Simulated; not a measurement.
LaAlO$_{3}$ in space group R-3c (No. 167; La on 6a, Al on 6b, O on 18e), the unnamed program at the PBEsol level (PAW), all energies at zero smearing, with the estimated change up to a 700 eV cutoff added, with one set of potentials and settings (totals compare only within such a set). Cell of 10 atoms (2 La, 2 Al, 6 O): -16755.387 eV.

```csv
element,reference phase,E (eV/atom)
La,"P6_3/mmc, 4 atoms in the cell",-6161.2767
Al,"Fm-3m, 1 atoms in the cell",-524.5507
O,"C2/m, 4 atoms in the cell, spin-polarised",-558.3554
```

Formation energy per atom, worked out: (-16755.387 − 2×(-6161.2767) − 2×(-524.5507) − 6×(-558.3554))/10 = -3.360 eV/atom (-324 kJ per mol of atoms), at 0 K, without zero-point energy or fitted corrections.

Measured, for comparison: ΔH_f (eV/atom) -3.72 [room temperature; 298 K; phase assumed; as given in Amanda Wang, Ryan Kingsbury, Matthew McDermott et al., Scientific Reports (2021), doi:10.1038/s41598-021-94550-5] against -3.36. The calculation is for a static lattice.

The cell was relaxed with PBEsol under the symmetry of its start; of distortions, only those at the zone centre were tested. The references are the lowest solids computed at this level, not always the standard phases (solids in place of the gases). Spin–orbit coupling is left out wherever it is not named.

Potentials: the later of the program's two PAW sets.
